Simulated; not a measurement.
**NH₄+ (singlet): correlated methods under varied settings at scale of all distances = 1.114**

What do other methods and options give for NH₄+ (singlet) at this geometry, and how long do they take?

Computed with an electronic-structure code, Gaussian basis. Level: the settings change from run to run.

18 further runs of the same task are left out: 17 that didn't finish, 1 set aside as unsound or not needed.

### Step 1. What is computed

The geometry derives from a PBE0/def2-TZVP stationary point (not a proven minimum). All distances are scaled together.

5 atoms, charge 1, spin multiplicity 1.

Atoms are counted from 1 here; the program's logs count them from 0.

Bond lengths: N1–H2 1.140 Å, N1–H3 1.140 Å, N1–H4 1.140 Å, N1–H5 1.140 Å. Angles: H2–N1–H3 109.5°, H2–N1–H4 109.5°, H2–N1–H5 109.5°, H3–N1–H4 109.5°, H3–N1–H5 109.5°, H4–N1–H5 109.5°.

Geometry (Å):

```xyz
5
H4N
N     0.0000    0.0000    0.0000
H     0.6576    0.6598    0.6575
H    -0.6605   -0.6553    0.6591
H    -0.6561    0.6568   -0.6620
H     0.6590   -0.6613   -0.6546
```

### Step 2. CISD/6-31G

in.yaml

```yaml
crystal:
  periodic: [false, false, false]
  atoms:
    - {symbol: N, position_ang: [0.000000, 0.000000, 0.000000]}
    - {symbol: H, position_ang: [0.657642, 0.659825, 0.657498]}
    - {symbol: H, position_ang: [-0.660514, -0.655306, 0.659136]}
    - {symbol: H, position_ang: [-0.656127, 0.656812, -0.662013]}
    - {symbol: H, position_ang: [0.658999, -0.661330, -0.654621]}
basis:
  gaussian: {orbitals: 6-31G}
total_charge: 1
correlation: {active_space: {ras: {orbitals: [5, 0, 12], electrons: 10, max_holes: 2, max_particles: 2}, fixed_orbitals: true}}
```

On the command line:

```sh
$ dft run in.yaml --threads 1 --pin off --events-out ev --progress --plain --max-ram 2393MiB
```

The log of the run:

```text
Functional definition: HF
  name "HF"
  cite "Fock, Z. Phys. 61, 126 (1930) doi:10.1007/BF01340294"
  parent pbe
  exchange = exact_x
  correlation = 0
260 factors; integrals over basis functions are off by at most 2.2e-4 eV
mean field evaluation 1: about -1533.0937 eV, gradient 4.2e1 eV
mean field evaluation 2: about -1533.0904 eV, gradient 4.2e1 eV
mean field evaluation 4: about -1536.6742 eV, gradient 1.0e0 eV
mean field evaluation 8: about -1536.6771 eV, gradient 7.1e-5 eV
mean field -1536.67710180 eV, -56.4718418939 hartree, gradient 1.6e-7 eV, S^2 0.000000; 0 other end points of the search recorded, 0 dependent functions left out
reference -1536.67710180 eV, -56.4718418939 hartree; 5, 5 occupied and 12, 12 virtual orbitals, 260 factors
state -1540.52750586 eV, -56.6133416331 hartree
Total energy: -1540.52750586 eV, -56.6133416331 hartree
```

Wall time 0.36 s (1 thread of AMD EPYC 7R43, shared host).

From the report: 1,471 determinants.

### Step 3. CCSD on RHF/6-31G

in.yaml, as its differences from that of step 2:

```diff
@@ -11,2 +11,5 @@
 total_charge: 1
-correlation: {active_space: {ras: {orbitals: [5, 0, 12], electrons: 10, max_holes: 2, max_particles: 2}, fixed_orbitals: true}}
+magnetization: {spin_polarized: false}
+correlation: {method: ccsd, electrons: all}
+scf: {lower_state_search: off}
+output: {forces: true}
```

Same command.

The log of the run:

```text
Functional definition: HF
  name "HF"
  cite "Fock, Z. Phys. 61, 126 (1930) doi:10.1007/BF01340294"
  parent pbe
  exchange = exact_x
  correlation = 0
these checks for a lower state are left out or cut short: starts, cluster_reference, orbital_swaps, neighbouring_geometries, increment
260 factors; integrals over basis functions are off by at most 2.2e-4 eV
mean field evaluation 1: about -1533.0937 eV, gradient 4.2e1 eV
mean field evaluation 2: about -1533.0904 eV, gradient 4.2e1 eV
mean field evaluation 4: about -1536.6742 eV, gradient 1.0e0 eV
mean field evaluation 8: about -1536.6771 eV, gradient 7.1e-5 eV
mean field -1536.67710180 eV, -56.4718418939 hartree, gradient 1.6e-7 eV, S^2 0.000000; 0 other end points of the search recorded, 0 dependent functions left out
reference -1536.67710180 eV, -56.4718418939 hartree; 5, 5 occupied and 12, 12 virtual orbitals, 260 factors
second order -3.61228089 eV of doubles, -0.00000000 eV of singles
cycle   1  -3.83566917 eV  change   -2.2e-1 eV  update   4.6e-2
cycle   2  -4.02609666 eV  change   -1.9e-1 eV  update   1.9e-2
cycle   3  -4.04751254 eV  change   -2.1e-2 eV  update   4.0e-3
cycle   4  -4.05043654 eV  change   -2.9e-3 eV  update   1.1e-3
cycle   5  -4.05065613 eV  change   -2.2e-4 eV  update   2.2e-4
cycle   6  -4.05075134 eV  change   -9.5e-5 eV  update   2.8e-5
cycle   7  -4.05076008 eV  change   -8.7e-6 eV  update   5.8e-6
the calculation of the forces begins
Total energy: -1540.72786187 eV, -56.6207045810 hartree
Atom 0 at     0.000000     0.000000     0.000000 Å, force    -0.000000    -0.000000    -0.000002 eV/Å
Atom 1 at     0.657642     0.659825     0.657498 Å, force    -1.872144    -1.878357    -1.871734 eV/Å
Atom 2 at    -0.660514    -0.655306     0.659136 Å, force     1.880320     1.865494    -1.876397 eV/Å
Atom 3 at    -0.656127     0.656812    -0.662013 Å, force     1.867834    -1.869783     1.884588 eV/Å
Atom 4 at     0.658999    -0.661330    -0.654621 Å, force    -1.876009     1.882646     1.863544 eV/Å
Dipole moment:     0.000000     0.000000    -0.000000 e Å
Checks for a lower state left out: starts, cluster_reference, orbital_swaps, neighbouring_geometries, increment
```

It took 0.21 s on 1 thread of AMD EPYC 7R43, shared host.

From the report: correlation -4.0508 eV; T1 0.008; largest double amplitude 0.05.

### Step 4. CISDT/6-31G

in.yaml, as its differences from that of step 3:

```diff
@@ -11,5 +11,3 @@
 total_charge: 1
-magnetization: {spin_polarized: false}
-correlation: {method: ccsd, electrons: all}
-scf: {lower_state_search: off}
-output: {forces: true}
+correlation: {active_space: {ras: {orbitals: [4, 0, 12], electrons: 8, max_holes: 3, max_particles: 3}, fixed_orbitals: true}}
+accuracy: high
```

Launched as before.

The log of the run:

```text
Functional definition: HF
  name "HF"
  cite "Fock, Z. Phys. 61, 126 (1930) doi:10.1007/BF01340294"
  parent pbe
  exchange = exact_x
  correlation = 0
410 factors; integrals over basis functions are off by at most 3.6e-9 eV
mean field evaluation 1: about -1533.0937 eV, gradient 4.2e1 eV
mean field evaluation 2: about -1533.0904 eV, gradient 4.2e1 eV
mean field evaluation 4: about -1536.6743 eV, gradient 1.0e0 eV
mean field evaluation 8: about -1536.6772 eV, gradient 7.1e-5 eV
mean field -1536.67715262 eV, -56.4718437614 hartree, gradient 2.0e-8 eV, S^2 0.000000; 0 other end points of the search recorded, 0 dependent functions left out
reference -1536.67715262 eV, -56.4718437614 hartree; 5, 5 occupied and 12, 12 virtual orbitals, 410 factors
state -1540.55394642 eV, -56.6143133059 hartree
Total energy: -1540.55394642 eV, -56.6143133059 hartree
```

It took 0.57 s on 1 thread of AMD EPYC 7R43, shared host.

From the report: 10,829 determinants.

### Step 5. BCCD(T) on UHF/6-31G

in.yaml, as its differences from that of step 4:

```diff
@@ -11,3 +11,4 @@
 total_charge: 1
-correlation: {active_space: {ras: {orbitals: [4, 0, 12], electrons: 8, max_holes: 3, max_particles: 3}, fixed_orbitals: true}}
-accuracy: high
+magnetization: {spin_polarized: true, initial_magnetization: 0}
+correlation: {method: bccd_t, electrons: outside_noble_gas}
+scf: {omitted_lower_state_checks: [cluster_reference]}
```

Launched as before.

The log of the run:

```text
Functional definition: HF
  name "HF"
  cite "Fock, Z. Phys. 61, 126 (1930) doi:10.1007/BF01340294"
  parent pbe
  exchange = exact_x
  correlation = 0
these checks for a lower state are left out or cut short: cluster_reference
260 factors; integrals over basis functions are off by at most 2.2e-4 eV
mean field evaluation 1: about -1533.0937 eV, gradient 3.0e1 eV
mean field evaluation 2: about -1533.0904 eV, gradient 3.0e1 eV
mean field evaluation 4: about -1536.6742 eV, gradient 7.2e-1 eV
mean field evaluation 8: about -1536.6771 eV, gradient 5.1e-5 eV
mean field -1536.67710180 eV, -56.4718418939 hartree, gradient 1.2e-7 eV, S^2 0.000000; 0 other end points of the search recorded, 0 dependent functions left out
1 core orbitals not correlated: weight in the atoms' cores, before any rotation towards them, 1.000 or more for the frozen orbitals, at most 0.000 for the correlated occupied ones
reference -1536.67710180 eV, -56.4718418939 hartree; 4, 4 occupied and 12, 12 virtual orbitals, 260 factors
second order -3.58096435 eV of doubles, -0.00000000 eV of singles
cycle   1  -3.81369467 eV  change   -2.3e-1 eV  update   4.6e-2
cycle   2  -3.99623059 eV  change   -1.8e-1 eV  update   1.9e-2
cycle   3  -4.01829578 eV  change   -2.2e-2 eV  update   4.2e-3
cycle   4  -4.02056228 eV  change   -2.3e-3 eV  update   1.2e-3
cycle   5  -4.02054703 eV  change    1.5e-5 eV  update   4.0e-4
cycle   6  -4.02066901 eV  change   -1.2e-4 eV  update   8.1e-5
cycle   7  -4.02068689 eV  change   -1.8e-5 eV  update   1.2e-5
cycle   8  -4.02068720 eV  change   -3.2e-7 eV  update   2.2e-6
perturbative correction -0.05408584 eV, -0.0019876178 hartree
Total energy: -1540.75187484 eV, -56.6215870411 hartree
Checks for a lower state left out: cluster_reference
```

Run time: 0.45 s. Hardware: 1 thread of AMD EPYC 7R43, shared host.

From the report: ⟨S²⟩ of the determinant 0.000 (pure singlet: 0.00); correlation -4.0748 eV; largest double amplitude 0.05.

### Step 6. CCSDTQ on UHF/STO-3G

in.yaml, as its differences from that of step 5:

```diff
@@ -9,6 +9,5 @@
 basis:
-  gaussian: {orbitals: 6-31G}
+  gaussian: {orbitals: STO-3G}
 total_charge: 1
 magnetization: {spin_polarized: true, initial_magnetization: 0}
-correlation: {method: bccd_t, electrons: outside_noble_gas}
-scf: {omitted_lower_state_checks: [cluster_reference]}
+correlation: {method: ccsdtq, electrons: all}
```

The command is unchanged.

The log of the run:

```text
Functional definition: HF
  name "HF"
  cite "Fock, Z. Phys. 61, 126 (1930) doi:10.1007/BF01340294"
  parent pbe
  exchange = exact_x
  correlation = 0
125 factors; integrals over basis functions are off by at most 2.1e-8 eV
mean field evaluation 1: about -1518.7204 eV, gradient 1.1e1 eV
mean field evaluation 2: about -1518.7300 eV, gradient 1.1e1 eV
mean field evaluation 4: about -1519.4261 eV, gradient 7.9e-3 eV
mean field evaluation 8: about -1519.4253 eV, gradient 1.5e-5 eV
mean field -1519.42533614 eV, -55.8378511998 hartree, gradient 2.3e-6 eV, S^2 0.000000; 0 other end points of the search recorded, 0 dependent functions left out
reference -1519.42533614 eV, -55.8378511998 hartree; 5, 5 occupied and 4, 4 virtual orbitals, 125 factors
second order -2.08487181 eV of doubles, -0.00000000 eV of singles
cycle   1  -2.50089338 eV  change   -4.2e-1 eV  update   5.1e-2
cycle   2  -2.74089096 eV  change   -2.4e-1 eV  update   2.0e-2
cycle   3  -2.75977744 eV  change   -1.9e-2 eV  update   3.6e-3
cycle   4  -2.76067682 eV  change   -9.0e-4 eV  update   1.2e-3
cycle   5  -2.76075396 eV  change   -7.7e-5 eV  update   2.1e-4
cycle   6  -2.76084677 eV  change   -9.3e-5 eV  update   3.4e-5
cycle   7  -2.76083701 eV  change    9.8e-6 eV  update   5.8e-6
cycle   8  -2.76083411 eV  change    2.9e-6 eV  update   1.4e-6
cycle   9  -2.76083445 eV  change   -3.4e-7 eV  update   2.6e-7
Total energy: -1522.18617060 eV, -55.9393099946 hartree
```

Wall time 21 s (1 thread of AMD EPYC 7R43, shared host); peak memory 0.33 GiB.

From the report: ⟨S²⟩ of the determinant 0.000 (pure singlet: 0.00); correlation -2.7608 eV; T1 0.005; largest double amplitude 0.08.

### Step 7. All runs side by side

Where basis and cores are those of an earlier FCI/6-31G run (-1540.7670 eV), and the state is the same kind, the miss against it is given.

```
               level         correlated  functions  energy (eV)  from FCI (meV)    time
          CISD/6-31G                all         17   -1540.5275                  0.36 s
   CCSD on RHF/6-31G                all         17   -1540.7279                  0.21 s
         CISDT/6-31G  outside noble gas         17   -1540.5539           213.1  0.57 s
BCCD(T) on UHF/6-31G  outside noble gas         17   -1540.7519            15.1  0.45 s
CCSDTQ on UHF/STO-3G                all          9   -1522.1862                    21 s
```

### Step 8. Results

```
quantity                       value
    runs                           5
quickest   CCSD on RHF/6-31G, 0.21 s
 slowest  CCSDTQ on UHF/STO-3G, 21 s
```

What this shows: Total energies in different bases, with other cores or another treatment of relativity can't be set against each other. CCSDTQ on UHF/STO-3G took 100 times as long as CCSD on RHF/6-31G; the jobs differ in more than the method. Among the correlated runs with a miss given, it spans +15 to +213 meV.
